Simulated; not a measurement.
# AlP+ (doublet): correlated methods under varied settings at distance Al1–P2 = 2.106 Å, part 2 of 2

Gaussian basis; the settings change from run to run.

## Step 8: CCSDT on UHF/6-31G

Contents of in.yaml:

```yaml
crystal:
  periodic: [false, false, false]
  atoms:
    - {symbol: Al, position_ang: [0.000000, 0.000000, 0.000000]}
    - {symbol: P, position_ang: [0.000000, 0.000000, 2.106000]}
basis:
  gaussian: {orbitals: 6-31G}
total_charge: 1
magnetization: {spin_polarized: true, initial_magnetization: 1}
correlation: {method: ccsdt, electrons: outside_noble_gas}
accuracy: high
output: {forces: true}
```

Launch:

```sh
> dft run in.yaml --threads 1 --pin off --events-out ev --progress --plain --max-ram 2393MiB
```

Log:

```text
Functional definition: HF
  name "HF"
  cite "Fock, Z. Phys. 61, 126 (1930) doi:10.1007/BF01340294"
  parent pbe
  exchange = exact_x
  correlation = 0
515 factors; integrals over basis functions are off by at most 3.8e-9 eV
mean field evaluation 1: about -15840.1408 eV, gradient 1.5e1 eV
mean field evaluation 2: about -15840.1473 eV, gradient 1.5e1 eV
mean field evaluation 4: about -15842.8181 eV, gradient 1.0e0 eV
mean field evaluation 8: about -15842.8118 eV, gradient 3.6e-1 eV
mean field evaluation 16: about -15843.4639 eV, gradient 2.2e-8 eV
mean field evaluation 32: about -15844.2989 eV, gradient 1.2e-8 eV
mean field evaluation 64: about -15843.4639 eV, gradient 9.8e-8 eV
mean field evaluation 96: about -15843.5071 eV, gradient 1.2e0 eV
mean field evaluation 128: about -15841.1288 eV, gradient 1.2e1 eV
mean field evaluation 160: about -15844.2936 eV, gradient 3.4e-1 eV
mean field evaluation 192: about -15842.7821 eV, gradient 5.8e-1 eV
mean field evaluation 224: about -15843.4639 eV, gradient 8.5e-3 eV
mean field evaluation 256: about -15839.3251 eV, gradient 6.4e-1 eV
mean field evaluation 288: about -15838.1742 eV, gradient 8.8e-1 eV
mean field evaluation 320: about -15838.1355 eV, gradient 3.7e0 eV
mean field evaluation 352: about -15843.8778 eV, gradient 3.3e-4 eV
mean field evaluation 384: about -15842.7688 eV, gradient 6.3e-1 eV
mean field evaluation 416: about -15840.8875 eV, gradient 4.5e0 eV
mean field evaluation 448: about -15839.2970 eV, gradient 9.0e-2 eV
mean field evaluation 480: about -15843.8378 eV, gradient 1.1e0 eV
mean field evaluation 512: about -15842.7866 eV, gradient 6.1e-3 eV
mean field evaluation 544: about -15841.4426 eV, gradient 1.0e-2 eV
mean field evaluation 576: about -15840.7890 eV, gradient 1.5e-2 eV
mean field evaluation 608: about -15841.4320 eV, gradient 4.8e-4 eV
mean field evaluation 640: about -15838.7341 eV, gradient 6.0e0 eV
mean field evaluation 672: about -15839.3188 eV, gradient 1.1e-3 eV
mean field evaluation 704: about -15839.3327 eV, gradient 3.7e-3 eV
mean field evaluation 736: about -15839.2974 eV, gradient 1.5e-2 eV
mean field evaluation 768: about -15843.8742 eV, gradient 1.1e-1 eV
mean field evaluation 800: about -15842.7866 eV, gradient 2.7e-4 eV
mean field evaluation 832: about -15844.2112 eV, gradient 5.6e-1 eV
mean field evaluation 864: about -15844.2989 eV, gradient 1.9e-3 eV
mean field evaluation 896: about -15844.2989 eV, gradient 2.2e-4 eV
mean field evaluation 928: about -15843.7135 eV, gradient 1.8e0 eV
mean field evaluation 960: about -15843.5855 eV, gradient 8.4e-3 eV
mean field evaluation 992: about -15841.3881 eV, gradient 5.5e-1 eV
mean field evaluation 1024: about -15841.3192 eV, gradient 2.6e0 eV
mean field evaluation 1056: about -15843.8769 eV, gradient 1.2e-1 eV
mean field evaluation 1088: about -15839.5244 eV, gradient 3.8e0 eV
mean field evaluation 1120: about -15842.5979 eV, gradient 7.0e-1 eV
mean field evaluation 1152: about -15843.5855 eV, gradient 2.6e-4 eV
mean field evaluation 1184: about -15843.8766 eV, gradient 9.1e-2 eV
mean field evaluation 1216: about -15841.7335 eV, gradient 1.6e0 eV
mean field evaluation 1248: about -15838.1642 eV, gradient 1.7e-1 eV
mean field evaluation 1280: about -15843.8770 eV, gradient 1.1e-1 eV
mean field evaluation 1312: about -15839.3327 eV, gradient 1.5e-3 eV
mean field -15844.29891173 eV, -582.2672453544 hartree, gradient 2.1e-8 eV, S^2 1.773224; 18 other end points of the search recorded, 0 dependent functions left out
determinant -15844.29891173 eV, -582.2672453544 hartree, with singles and doubles -15845.82998506 eV, -582.3235112616 hartree
determinant -15843.87775613 eV, -582.2517681718 hartree, with singles and doubles -15845.71945291 eV, -582.3194492801 hartree
determinant -15843.58550560 eV, -582.2410281629 hartree, with singles and doubles -15845.78107514 eV, -582.3217138553 hartree
determinant -15843.46387222 eV, -582.2365582185 hartree, with singles and doubles -15845.50226709 eV, -582.3114678485 hartree
determinant -15842.80836640 eV, -582.2124688242 hartree, with singles and doubles -15845.56103951 eV, -582.3136276950 hartree
determinant -15842.78660843 eV, -582.2116692333 hartree, with singles and doubles -15844.75657034 eV, -582.2840639982 hartree
determinant -15841.44258791 eV, -582.1622773903 hartree, with singles and doubles -15843.39463726 eV, -582.2340138808 hartree
determinant -15841.43197075 eV, -582.1618872168 hartree, with singles and doubles -15843.25972547 eV, -582.2290559640 hartree
determinant -15844.29891173 eV, -582.2672453544 hartree, with singles and doubles -15845.90774872 eV, -582.3263690236 hartree
determinant -15843.87775613 eV, -582.2517681718 hartree, with singles and doubles -15845.88652200 eV, -582.3255889560 hartree
determinant -15843.58550560 eV, -582.2410281629 hartree, with singles and doubles -15845.84894986 eV, -582.3242082052 hartree
determinant -15843.46387222 eV, -582.2365582185 hartree, with singles and doubles -15845.54950294 eV, -582.3132037339 hartree
determinant -15842.80836640 eV, -582.2124688242 hartree, with singles and doubles -15845.56477275 eV, -582.3137648891 hartree
10 core orbitals not correlated: weight in the atoms' cores, before any rotation towards them, 1.000 or more for the frozen orbitals, at most 0.000 for the correlated occupied ones
reference -15844.29891173 eV, -582.2672453544 hartree; 4, 3 occupied and 12, 13 virtual orbitals, 515 factors
second order -1.01709215 eV of doubles, -0.00000000 eV of singles
cycle   1  -1.27200850 eV  change   -2.5e-1 eV  update   6.9e-2
cycle   2  -1.46831693 eV  change   -2.0e-1 eV  update   4.0e-2
cycle   3  -1.53089396 eV  change   -6.3e-2 eV  update   2.7e-2
cycle   4  -1.56100913 eV  change   -3.0e-2 eV  update   2.2e-2
cycle   5  -1.57887799 eV  change   -1.8e-2 eV  update   2.0e-2
cycle   6  -1.59410532 eV  change   -1.5e-2 eV  update   2.0e-2
cycle   7  -1.59773996 eV  change   -3.6e-3 eV  update   2.0e-2
cycle   8  -1.60568866 eV  change   -7.9e-3 eV  update   2.0e-2
cycle   9  -1.54579928 eV  change    6.0e-2 eV  update   2.0e-2
cycle  10  -1.29427097 eV  change    2.5e-1 eV  update   2.0e-2
cycle  11  -1.33940912 eV  change   -4.5e-2 eV  update   9.5e-3
cycle  12  -1.22175333 eV  change    1.2e-1 eV  update   1.1e-2
cycle  13  -1.29355196 eV  change   -7.2e-2 eV  update   3.9e-3
cycle  14  -1.23302747 eV  change    6.1e-2 eV  update   7.1e-3
cycle  15  -1.24097289 eV  change   -7.9e-3 eV  update   1.7e-3
cycle  16  -1.22745064 eV  change    1.4e-2 eV  update   1.6e-3
cycle  17  -1.22960057 eV  change   -2.1e-3 eV  update   4.0e-4
cycle  18  -1.22601761 eV  change    3.6e-3 eV  update   3.0e-4
cycle  19  -1.22760949 eV  change   -1.6e-3 eV  update   2.3e-4
cycle  20  -1.22752650 eV  change    8.3e-5 eV  update   8.5e-5
cycle  21  -1.22767049 eV  change   -1.4e-4 eV  update   5.6e-5
cycle  22  -1.22771859 eV  change   -4.8e-5 eV  update   2.8e-5
cycle  23  -1.22776983 eV  change   -5.1e-5 eV  update   1.5e-5
cycle  24  -1.22776894 eV  change    8.9e-7 eV  update   4.2e-6
cycle  25  -1.22777349 eV  change   -4.6e-6 eV  update   2.6e-6
cycle  26  -1.22777308 eV  change    4.1e-7 eV  update   1.7e-6
cycle  27  -1.22777311 eV  change   -2.6e-8 eV  update   8.4e-7
cycle  28  -1.22777222 eV  change    8.8e-7 eV  update   4.2e-7
cycle  29  -1.22777211 eV  change    1.1e-7 eV  update   2.2e-7
cycle  30  -1.22777221 eV  change   -9.9e-8 eV  update   1.5e-7
cycle  31  -1.22777226 eV  change   -5.4e-8 eV  update   9.9e-8
cycle  32  -1.22777227 eV  change   -1.1e-8 eV  update   6.6e-8
cycle  33  -1.22777224 eV  change    3.2e-8 eV  update   3.8e-8
cycle  34  -1.22777220 eV  change    4.6e-8 eV  update   2.3e-8
cycle  35  -1.22777217 eV  change    2.6e-8 eV  update   1.1e-8
cycle  36  -1.22777215 eV  change    1.5e-8 eV  update   1.2e-8
cycle  37  -1.22777216 eV  change   -3.0e-9 eV  update   1.4e-8
cycle  38  -1.22777216 eV  change  -1.0e-10 eV  update   1.1e-8
cycle  39  -1.22777217 eV  change   -1.1e-8 eV  update   8.1e-9
cycle  40  -1.22777218 eV  change   -1.1e-8 eV  update   5.0e-9
cycle  41  -1.22777218 eV  change   -1.8e-9 eV  update   3.3e-9
cycle  42  -1.22777218 eV  change    1.1e-9 eV  update   2.9e-9
cycle  43  -1.22777218 eV  change    2.5e-9 eV  update   3.1e-9
cycle  44  -1.22777218 eV  change   3.6e-10 eV  update   2.4e-9
cycle  45  -1.22777218 eV  change  -2.2e-10 eV  update   1.5e-9
cycle  46  -1.22777218 eV  change  -2.9e-10 eV  update  8.8e-10
cycle  47  -1.22777218 eV  change  -2.9e-10 eV  update  5.9e-10
cycle  48  -1.22777218 eV  change  -4.8e-10 eV  update  3.6e-10
cycle  49  -1.22777218 eV  change  -7.1e-10 eV  update  1.4e-10
cycle  50  -1.22777218 eV  change  -7.8e-11 eV  update  7.7e-11
the amplitudes ended above the screening CCSD energy; trying again from the screening CCSD amplitudes
cycle   1  -1.60883673 eV  change    2.6e-7 eV  update   5.5e-2
cycle   2  -1.64741320 eV  change   -3.9e-2 eV  update   3.2e-2
cycle   3  -1.66026611 eV  change   -1.3e-2 eV  update   2.4e-2
cycle   4  -1.62469027 eV  change    3.6e-2 eV  update   2.2e-2
cycle   5  -1.66808488 eV  change   -4.3e-2 eV  update   2.6e-2
cycle   6  -1.70969438 eV  change   -4.2e-2 eV  update   2.4e-2
cycle   7  -1.73473924 eV  change   -2.5e-2 eV  update   2.3e-2
cycle   8  -1.80518053 eV  change   -7.0e-2 eV  update   1.9e-2
cycle   9  -1.92753345 eV  change   -1.2e-1 eV  update   2.0e-2
cycle  10  -1.94581831 eV  change   -1.8e-2 eV  update   1.3e-2
cycle  11  -2.00892364 eV  change   -6.3e-2 eV  update   8.8e-3
cycle  12  -2.02248755 eV  change   -1.4e-2 eV  update   3.8e-3
cycle  13  -2.02467424 eV  change   -2.2e-3 eV  update   1.3e-3
cycle  14  -2.02989623 eV  change   -5.2e-3 eV  update   6.6e-4
cycle  15  -2.02516819 eV  change    4.7e-3 eV  update   3.9e-4
cycle  16  -2.02808692 eV  change   -2.9e-3 eV  update   2.3e-4
cycle  17  -2.02724161 eV  change    8.5e-4 eV  update   1.4e-4
cycle  18  -2.02692282 eV  change    3.2e-4 eV  update   4.3e-5
cycle  19  -2.02699346 eV  change   -7.1e-5 eV  update   1.6e-5
cycle  20  -2.02699834 eV  change   -4.9e-6 eV  update   7.8e-6
cycle  21  -2.02699187 eV  change    6.5e-6 eV  update   3.3e-6
cycle  22  -2.02698980 eV  change    2.1e-6 eV  update   1.6e-6
cycle  23  -2.02698795 eV  change    1.8e-6 eV  update   9.7e-7
cycle  24  -2.02698772 eV  change    2.3e-7 eV  update   5.1e-7
cycle  25  -2.02698734 eV  change    3.9e-7 eV  update   2.8e-7
cycle  26  -2.02698728 eV  change    5.2e-8 eV  update   1.5e-7
cycle  27  -2.02698731 eV  change   -2.8e-8 eV  update   8.3e-8
cycle  28  -2.02698731 eV  change    4.3e-9 eV  update   4.9e-8
cycle  29  -2.02698731 eV  change   -4.0e-9 eV  update   3.3e-8
cycle  30  -2.02698730 eV  change    1.1e-8 eV  update   2.0e-8
cycle  31  -2.02698729 eV  change    1.5e-8 eV  update   1.1e-8
cycle  32  -2.02698727 eV  change    1.5e-8 eV  update   5.0e-9
cycle  33  -2.02698727 eV  change    4.4e-9 eV  update   2.2e-9
cycle  34  -2.02698727 eV  change   5.3e-10 eV  update   2.0e-9
cycle  35  -2.02698727 eV  change   -1.2e-9 eV  update   1.7e-9
cycle  36  -2.02698727 eV  change   -2.2e-9 eV  update   1.5e-9
cycle  37  -2.02698727 eV  change   -2.4e-9 eV  update   1.1e-9
cycle  38  -2.02698727 eV  change  -5.3e-10 eV  update  6.3e-10
WARN: the amplitudes ended 0.381 eV above the screening CCSD of this reference; a lower solution may exist
WARN: in the space of 8 natural orbitals, full CI finds another state of this spin 0.135 eV below this run's state, or below the method's energy where it doesn't find this run's state
the calculation of the forces begins
Total energy: -15845.52668391 eV, -582.3123651498 hartree
Atom 0 at     0.000000     0.000000     0.000000 Å, force     0.000000     0.000000    -5.676970 eV/Å
Atom 1 at     0.000000     0.000000     2.106000 Å, force    -0.000000    -0.000000     5.676970 eV/Å
Dipole moment:     0.000000     0.000000    -0.759829 e Å
```

It took 10 s on 1 thread of Arm Neoverse V1, shared host.

From the report: ⟨S²⟩ of the determinant 1.773 (pure doublet: 0.75); correlation -1.2278 eV; T1 0.015; largest double amplitude 0.39. The determinant is far from a pure spin state, so its energy mixes those of several spin states (harmless only where they are near-degenerate, as at dissociation). The report marks this result as in doubt.

## Step 9: CISD/def2-SVP

Contents of in.yaml:

```yaml
crystal:
  periodic: [false, false, false]
  atoms:
    - {symbol: Al, position_ang: [0.000000, 0.000000, 0.000000]}
    - {symbol: P, position_ang: [0.000000, 0.000000, 2.106000]}
basis:
  gaussian: {orbitals: def2-SVP}
total_charge: 1
magnetization: {spin_polarized: false, initial_magnetization: 1}
correlation: {active_space: {ras: {orbitals: [3, 1, 22], electrons: 7, max_holes: 2, max_particles: 2}, fixed_orbitals: true}}
scf: {lower_state_search: light}
```

The command is unchanged.

Log:

```text
Functional definition: HF
  name "HF"
  cite "Fock, Z. Phys. 61, 126 (1930) doi:10.1007/BF01340294"
  parent pbe
  exchange = exact_x
  correlation = 0
316 factors; integrals over basis functions are off by at most 1.1e-3 eV
mean field evaluation 1: about -15837.1653 eV, gradient 2.0e1 eV
mean field evaluation 2: about -15837.2046 eV, gradient 2.0e1 eV
mean field evaluation 4: about -15839.3258 eV, gradient 1.6e0 eV
mean field evaluation 8: about -15839.3928 eV, gradient 2.8e-1 eV
mean field evaluation 16: about -15833.6644 eV, gradient 1.4e1 eV
mean field evaluation 32: about -15838.2379 eV, gradient 1.0e1 eV
mean field evaluation 64: about -15839.0823 eV, gradient 6.1e0 eV
mean field evaluation 96: about -15838.0222 eV, gradient 2.2e-4 eV
mean field evaluation 128: about -15838.8669 eV, gradient 3.1e0 eV
mean field evaluation 160: about -15838.0198 eV, gradient 1.9e-1 eV
mean field evaluation 192: about -15839.4044 eV, gradient 2.3e-6 eV
mean field -15839.40444076 eV, -582.0873768640 hartree, gradient 2.3e-6 eV, S^2 0.750000; 12 other end points of the search recorded, 0 dependent functions left out
reference -15839.40444076 eV, -582.0873768640 hartree; 14, 13 occupied and 22, 23 virtual orbitals, 316 factors
state -15842.99961098 eV, -582.2194969327 hartree
Total energy: -15842.99961098 eV, -582.2194969327 hartree
```

Run time: 1.4 s. Hardware: 1 thread of Arm Neoverse V1, shared host.

From the report: 3,202 determinants.

## Step 10: MRCISD+Q(5,5)/STO-3G

Contents of in.yaml:

```yaml
crystal:
  periodic: [false, false, false]
  atoms:
    - {symbol: Al, position_ang: [0.000000, 0.000000, 0.000000]}
    - {symbol: P, position_ang: [0.000000, 0.000000, 2.106000]}
basis:
  gaussian: {orbitals: STO-3G, fitting: {mean_field: def2-universal-jkfit}}
total_charge: 1
magnetization: {spin_polarized: false, initial_magnetization: 1}
correlation: {method: fic_mrcisd_q, electrons: all, active_space: {window: {electrons: 5, orbitals: 5}, states: [{multiplicity: 2, weights: [1, 0.5]}]}}
accuracy: high
```

Same command.

Log:

```text
Functional definition: HF
  name "HF"
  cite "Fock, Z. Phys. 61, 126 (1930) doi:10.1007/BF01340294"
  parent pbe
  exchange = exact_x
  correlation = 0
256 factors; integrals over basis functions are off by at most 8.1e-3 eV
mean field evaluation 1: about -15659.9196 eV, gradient 2.4e1 eV
mean field evaluation 2: about -15657.5759 eV, gradient 3.2e1 eV
mean field evaluation 4: about -15664.0920 eV, gradient 1.1e0 eV
mean field evaluation 8: about -15664.1173 eV, gradient 4.7e-5 eV
mean field evaluation 16: about -15663.9248 eV, gradient 2.7e-8 eV
mean field evaluation 32: about -15664.1173 eV, gradient 3.7e-9 eV
mean field evaluation 64: about -15663.9197 eV, gradient 4.5e-1 eV
mean field evaluation 96: about -15663.9225 eV, gradient 3.3e-1 eV
mean field -15664.11725139 eV, -575.6456914685 hartree, gradient 2.0e-8 eV, S^2 0.750000; 14 other end points of the search recorded, 0 dependent functions left out
reference -15664.11725139 eV, -575.6456914685 hartree; 14, 13 occupied and 4, 5 virtual orbitals, 256 factors
state -15665.91622735 eV, -575.7118026157 hartree
state -15665.54872117 eV, -575.6982970127 hartree
contracted CI cycle   1: correlation 0.00000000 eV, 0.0000000000 hartree, residual 8.21e0 eV
contracted CI cycle   2: correlation -1.00050147 eV, -0.0367677508 hartree, residual 2.13e0 eV
contracted CI cycle   3: correlation -1.08303443 eV, -0.0398007813 hartree, residual 5.66e-1 eV
contracted CI cycle   4: correlation -1.09185966 eV, -0.0401251026 hartree, residual 2.22e-1 eV
contracted CI cycle   5: correlation -1.09290655 eV, -0.0401635748 hartree, residual 7.14e-2 eV
contracted CI cycle   6: correlation -1.09300554 eV, -0.0401672127 hartree, residual 1.79e-2 eV
contracted CI cycle   7: correlation -1.09301244 eV, -0.0401674664 hartree, residual 5.16e-3 eV
contracted CI cycle   8: correlation -1.09301306 eV, -0.0401674891 hartree, residual 1.72e-3 eV
contracted CI cycle   9: correlation -1.09301313 eV, -0.0401674916 hartree, residual 6.36e-4 eV
contracted CI cycle  10: correlation -1.09301314 eV, -0.0401674919 hartree, residual 2.07e-4 eV
contracted CI cycle  11: correlation -1.09301314 eV, -0.0401674919 hartree, residual 5.60e-5 eV
contracted CI cycle  12: correlation -1.09301314 eV, -0.0401674919 hartree, residual 1.45e-5 eV
contracted CI cycle  13: correlation -1.09301314 eV, -0.0401674919 hartree, residual 4.25e-6 eV
state -15665.91622735 eV, -575.7118026157 hartree; corrected -15667.05003514 eV, -575.7534692833 hartree
contracted CI cycle   1: correlation 0.00000000 eV, 0.0000000000 hartree, residual 8.13e0 eV
contracted CI cycle   2: correlation -0.99041024 eV, -0.0363969050 hartree, residual 2.13e0 eV
contracted CI cycle   3: correlation -1.07978546 eV, -0.0396813838 hartree, residual 6.98e-1 eV
contracted CI cycle   4: correlation -1.09190583 eV, -0.0401267991 hartree, residual 2.32e-1 eV
contracted CI cycle   5: correlation -1.09304617 eV, -0.0401687060 hartree, residual 7.78e-2 eV
contracted CI cycle   6: correlation -1.09318542 eV, -0.0401738231 hartree, residual 2.56e-2 eV
contracted CI cycle   7: correlation -1.09320070 eV, -0.0401743847 hartree, residual 9.38e-3 eV
contracted CI cycle   8: correlation -1.09320238 eV, -0.0401744466 hartree, residual 2.90e-3 eV
contracted CI cycle   9: correlation -1.09320256 eV, -0.0401744530 hartree, residual 9.52e-4 eV
contracted CI cycle  10: correlation -1.09320257 eV, -0.0401744536 hartree, residual 2.70e-4 eV
contracted CI cycle  11: correlation -1.09320258 eV, -0.0401744537 hartree, residual 8.28e-5 eV
contracted CI cycle  12: correlation -1.09320258 eV, -0.0401744537 hartree, residual 2.71e-5 eV
contracted CI cycle  13: correlation -1.09320258 eV, -0.0401744537 hartree, residual 8.71e-6 eV
state -15665.54872117 eV, -575.6982970127 hartree; corrected -15666.69322209 eV, -575.7403566458 hartree
Total energy: -15666.93109745 eV, -575.7490984041 hartree
```

Run time: 1.6 s. Hardware: 1 thread of Arm Neoverse V1, shared host.

From the report: 24 determinants; active occupations (of the averaged states) 1.92, 1.27, 1.00, 0.74, 0.07.

## Step 11: All runs side by side

 † marks a result that the program doubts.

| level | correlated | functions | energy (eV) | time |
| --- | --- | --- | --- | --- |
| CISD/def2-TZVP (relativity set) | outside noble gas | 74 | -15880.4287 | 6 s |
| HF/6-31G* |  | 38 | -15843.6960 | 0.54 s |
| BCCD(T) on ROHF/def2-mTZVP | valence | 44 | -15849.1444 | 5 s |
| MP2 on ROHF/aug-cc-pVDZ (beside a point charge) | outside noble gas | 54 | -15852.0076 | 0.75 s |
| BCCD on ROHF/def2-mTZVP † | outside noble gas | 44 | -15848.8489 | 5 s |
| CASSCF(1,5)/6-31++G** (excited root 3 of an average) |  | 46 | -15839.0984 | 3.3 s |
| CCSDT on UHF/6-31G † | outside noble gas | 26 | -15845.5267 | 10 s |
| CISD/def2-SVP | valence | 36 | -15842.9996 | 1.4 s |
| MRCISD+Q(5,5)/STO-3G (mean of several states) | all | 18 | -15666.9311 | 1.6 s |

## Step 12: What came out

The summary covers parts 1 to 2.

| quantity | value |
| --- | --- |
| runs | 9 |
| quickest | HF/6-31G*, 0.54 s |
| slowest | CCSDT on UHF/6-31G †, 10 s |

Total energies in different bases, with other cores or another treatment of relativity can't be set against each other. CCSDT on UHF/6-31G † took 19 times as long as HF/6-31G*; the jobs differ in more than the method.
